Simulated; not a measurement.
fcc Pb was calculated with PBEsol (PAW).

Settings: plane-wave cutoff 520 eV, 22×22×22 k mesh, Fermi–Dirac smearing of a width set by the program, scalar-relativistic PAW data made under PBE.

Computed at the level's own relaxed cell.

Task: What does this level give for the elastic constant C11, elastic constant C12, elastic constant C44, Voigt–Reuss–Hill shear modulus (Hill average) and Poisson ratio?

Result: 
elastic constant C11: 55.3 GPa
elastic constant C12: 43.4 GPa
elastic constant C44: 20.2 GPa
Voigt–Reuss–Hill shear modulus (Hill average): 12.4 GPa
Poisson ratio: 0.380

Measured, for comparison: elastic constant C11 50 GPa, elastic constant C12 42 GPa, elastic constant C44 15 GPa (temperature not stated, no zero-point or thermal correction; as tabulated in Brink et al. (2023), arXiv:2211.14170). Computed (rounded) less measured: elastic constant C11 +11 %, elastic constant C12 +3 %, elastic constant C44 +35 %. A static lattice is as a rule a little smaller and stiffer than an uncorrected measurement, which can account for part of this.

Elastic constants are with the ions relaxed.

Spin–orbit coupling is not included; it can shift volumes and moduli of such heavy elements.

Computed values are for the static lattice.
